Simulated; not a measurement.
# [NH4]+ (ammonium) at 6 levels

Wanted: a comparison of 6 runs (BLYP/6-31G, HSE06/3-21G, r2SCAN0/3-21G, wB97X/3-21G, MP2/3-21G, UCCSD(T)/3-21G) of [NH4]+ (ammonium). 

Program for the calculation: unnamed code.

2 further runs of the same task are left out: 1 that didn't finish, 1 set aside as unsound or not needed.

**Experimental background.**

The rotational data for the gas-phase ion belong to the deuterated isotopologue $\mathrm{NH_3D^+}$, a prolate symmetric top. Its ground-state constant is $B_0 = 131412.1315 \pm 0.013$ MHz ($1\sigma$), from millimetre-wave action spectroscopy of ions in a 4 K trap, fitted together with earlier ro-vibrational data [2]. The $J_K = 1_0$–$0_0$ frequency, equal to $2B_0 - 4D_J$, is $262817 \pm 6$ MHz ($3\sigma$), derived from infrared laser spectra, in a discharge, of the isotopologue's $\nu_4$ band, which is an N–H stretch and not the bend that carries this label in $\mathrm{NH_4^+}$ [1]. Zero-point motion places $B_0$ slightly below the equilibrium constant.

The vibrational values come from infrared spectra of ions in ices. The $\nu_4$ bend lies near 1450 cm$^{-1}$ in unphotolysed HNCO/NH$_3$ ice warmed to 120 K [4], near 1475 cm$^{-1}$ in photolysed H$_2$O/CO$_2$/NH$_3$/O$_2$ ices at 160 K [4], and near 1490 cm$^{-1}$ in ion-irradiated H$_2$O:NH$_3$:CO ice at 13 K [3]. Differences in matrix, counterion and temperature may explain the spread. A broad feature at 3000 cm$^{-1}$ in the HNCO/NH$_3$ ice is assigned to $\nu_1$, following earlier literature, and blends with overtones and combinations [4]. That stretch is infrared-inactive in the free tetrahedral ion, so the feature is a doubtful measure of its frequency.

Sources

[1] "Improved determination of the 1(0)-0(0) rotational frequency of NH3D+ from the high resolution spectrum of the v4 infrared band" (2013, arXiv:1306.3792)
[2] "Laboratory rotational ground state transitions of NH$_3$D$^+$ and CF$^+$" (2016, arXiv:1607.02369)
[3] "Radiolysis of ammonia-containing ices by energetic, heavy and highly charged ions inside dense astrophysical environments" (2009, arXiv:0910.3595)
[4] "Origin of the 6.85 micron band near young stellar objects: The ammonium ion (NH4+) revisited" (2002, arXiv:astro-ph/0212230)

This is context; the session makes no direct comparison.

### 1 Starting point

[NH4]+: 5 atoms, total charge +1, spin state singlet. As SMILES, `[NH4+]`. The H2–N1 distance was set to 2.059 Å, away from the relaxed value. At this shape a bond of the SMILES string is far longer than usual.

Bond lengths: N1–H3 1.029 Å, N1–H4 1.030 Å, N1–H5 1.030 Å. Angles: H3–N1–H4 109.5°, H3–N1–H5 109.4°, H4–N1–H5 109.5°.

### 2 A single-point energy at BLYP/6-31G (run 1)

File in.yaml:

```yaml
crystal:
  periodic: [false, false, false]
  atoms:
    - {symbol: N, position_ang: [-0.455732, 0.450841, -0.805708]}
    - {symbol: H, position_ang: [0.455870, -0.450720, 0.805650]}
    - {symbol: H, position_ang: [-1.433712, 0.668331, -0.569148]}
    - {symbol: H, position_ang: [-0.431732, -0.186559, -1.613918]}
    - {symbol: H, position_ang: [0.042068, 1.321271, -1.039668]}
basis:
  gaussian: {orbitals: 6-31G}
total_charge: 1
hamiltonian: {xc: {name: BLYP}}
accuracy: high
```

Run with:

```console
dft run in.yaml --threads 1 --pin off --max-ram 2610MiB --events-out events.jsonl --progress --plain --runs-dir runs
```

The program printed:

```text
Warning: RAYON_NUM_THREADS=1 ignored (pool sized by the plan → 1); use --threads N
Functional definition: BLYP
  name "BLYP"
  parameter beta = 0.0042
  parameter a = 0.04918
  parameter b = 0.132
  parameter c = 0.2533
  parameter d = 0.349
  exchange = b88_x(beta = beta)
  correlation = lyp_c(a = a, b = b, c = c, d = d)
411 factors; integrals over basis functions are off by at most 3.3e-9 eV
mean field evaluation 1: about -1519.4869 eV, gradient 1.0e2 eV
mean field evaluation 2: about -1470.4716 eV, gradient 1.4e2 eV
mean field evaluation 4: about -1538.0722 eV, gradient 3.5e1 eV
mean field evaluation 8: about -1543.0338 eV, gradient 1.9e-2 eV
mean field evaluation 16: about -1543.0252 eV, gradient 1.3e-5 eV
mean field -1543.02522159 eV, -56.7051309932 hartree, gradient 5.4e-8 eV, S^2 0.000000; 0 other end points of the search recorded, 0 dependent functions left out
reference -1543.02525239 eV, -56.7051321253 hartree; 5, 5 occupied and 12, 12 virtual orbitals, 411 factors
Total energy: -1543.02525239 eV, -56.7051321253 hartree
```

Wall time 0.34 s (1 thread of Intel Xeon 6975P-C (Granite Rapids), shared host).

### 3 The energy at HSE06/3-21G (run 2)

File run.yaml:

```yaml
crystal:
  periodic: [false, false, false]
  atoms:
    - {symbol: N, position_ang: [-0.455732, 0.450841, -0.805708]}
    - {symbol: H, position_ang: [0.455870, -0.450720, 0.805650]}
    - {symbol: H, position_ang: [-1.433712, 0.668331, -0.569148]}
    - {symbol: H, position_ang: [-0.431732, -0.186559, -1.613918]}
    - {symbol: H, position_ang: [0.042068, 1.321271, -1.039668]}
basis:
  gaussian: {orbitals: 3-21G.json}
total_charge: 1
magnetization: {spin_polarized: false}
hamiltonian: {xc: hse06}
accuracy: high
```

The basis set 3-21G is read from a file made from the Basis Set Exchange's data (not shown).

Run with:

```console
dft run run.yaml --threads 1 --pin off --max-ram 2610MiB --events-out events.jsonl --progress --plain --runs-dir runs
```

The program printed:

```text
Warning: RAYON_NUM_THREADS=1 ignored (pool sized by the plan → 1); use --threads N
Functional definition: HSE06
  name "HSE06"
  parameter a = 0.25
  parameter omega = 0.11/bohr
  exchange = pbe_x - a*pbe_x_sr(omega) + a*exact_x_sr(omega)
  correlation = pbe_c
333 factors; integrals over basis functions are off by at most 1.7e-8 eV
59 factors; integrals over basis functions are off by at most 2.7e-10 eV
mean field evaluation 1: about -1519.1046 eV, gradient 8.3e1 eV
mean field evaluation 2: about -1490.6078 eV, gradient 1.1e2 eV
mean field evaluation 4: about -1532.6435 eV, gradient 1.6e1 eV
mean field evaluation 8: about -1533.4839 eV, gradient 2.2e-2 eV
mean field evaluation 16: about -1533.4696 eV, gradient 1.2e-6 eV
mean field -1533.46963535 eV, -56.3539696759 hartree, gradient 4.7e-8 eV, S^2 0.000000; 0 other end points of the search recorded, 0 dependent functions left out
reference -1533.46963710 eV, -56.3539697405 hartree; 5, 5 occupied and 12, 12 virtual orbitals, 333 factors
Total energy: -1533.46963710 eV, -56.3539697405 hartree
```

Wall time 0.38 s (1 thread of Intel Xeon 6975P-C (Granite Rapids), shared host).

Runs 3 to 5 aren't shown in full; the table further down has their settings and results.

### 4 The energy at UCCSD(T)/3-21G (run 6)

File in.yaml:

```yaml
crystal:
  periodic: [false, false, false]
  atoms:
    - symbol: N
      position_ang: [-0.455732, 0.450841, -0.805708]
    - symbol: H
      position_ang: [0.455870, -0.450720, 0.805650]
    - symbol: H
      position_ang: [-1.433712, 0.668331, -0.569148]
    - symbol: H
      position_ang: [-0.431732, -0.186559, -1.613918]
    - symbol: H
      position_ang: [0.042068, 1.321271, -1.039668]
basis:
  gaussian: {orbitals: 3-21G.json}
total_charge: 1
magnetization: {spin_polarized: true, initial_magnetization: 0}
correlation: {method: ccsd_t, frozen_orbitals: {H: 0, "N": 1}}
accuracy: high
scf: {omitted_lower_state_checks: [cluster_reference, increment]}
```

The basis set 3-21G is read from a file made from the Basis Set Exchange's data (not shown).

Run with:

```console
dft run in.yaml --threads 1 --pin off --max-ram 2610MiB --events-out events.jsonl --progress --plain --runs-dir runs
```

The program printed, shortened:

```text
Warning: RAYON_NUM_THREADS=1 ignored (pool sized by the plan → 1); use --threads N
Functional definition: HF
  name "HF"
[...]
333 factors; integrals over basis functions are off by at most 1.7e-8 eV
[...]
mean field -1525.73591913 eV, -56.0697608471 hartree, gradient 4.4e-8 eV, S^2 0.716771; 5 other end points of the search recorded, 0 dependent functions left out
1 core orbitals not correlated: weight in the atoms' cores, before any rotation towards them, 1.000 or more for the frozen orbitals, at most 0.000 for the correlated occupied ones
reference -1525.73591913 eV, -56.0697608471 hartree; 4, 4 occupied and 12, 12 virtual orbitals, 333 factors
second order -2.72784089 eV of doubles, -0.00000000 eV of singles
cycle   1  -2.98083326 eV  change   -2.5e-1 eV  update   6.3e-2
[...]
cycle  26  -3.71357601 eV  change   4.5e-10 eV  update  7.0e-11
perturbative correction -0.11317869 eV, -0.0041592403 hartree
Total energy: -1529.56267383 eV, -56.2103914886 hartree
Checks for a lower state left out: cluster_reference, increment
```

Run time: 0.16 s. Hardware: 1 thread of Intel Xeon 6975P-C (Granite Rapids), shared host.

### 5 All runs side by side

| run | level | frozen core orbitals | energy (Eh) | wall time |
| --- | --- | --- | --- | --- |
| 1 | BLYP/6-31G | – | -56.705132 | 0.34 s |
| 2 | HSE06/3-21G | – | -56.353970 | 0.38 s |
| 3 | r2SCAN0/3-21G | – | -56.377262 | 0.66 s |
| 4 | wB97X/3-21G | – | -56.403868 | 1.5 s |
| 5 | MP2/3-21G | 1 | -56.182384 | 0.06 s |
| 6 | UCCSD(T)/3-21G | 1 | -56.210391 | 0.16 s |

### 6 Outcome

```
                                         quantity         value
                              run 6: total energy  -56.21039 Eh
run 6: correlation energy (1 core orbital frozen)    -140.6 mEh
                            run 6: (T) correction     -4.16 mEh
         run 6: ⟨S²⟩ of the reference determinant         0.717
                             run 6: T1 diagnostic         0.107
```

In words: Totals of different functionals can't be ranked against each other. In run 5 the log says that unrestricted orbitals would lower the reference, so the values rest on an unstable closed-shell determinant (other closed-shell runs at this shape may share the fault). Spin contamination of the reference: run 6 ⟨S²⟩ = 0.72. Where it is this large, the reference is a mixture of spin states, and values that rest on it are in doubt. All runs together took 3.1 s, the longest 1.5 s.
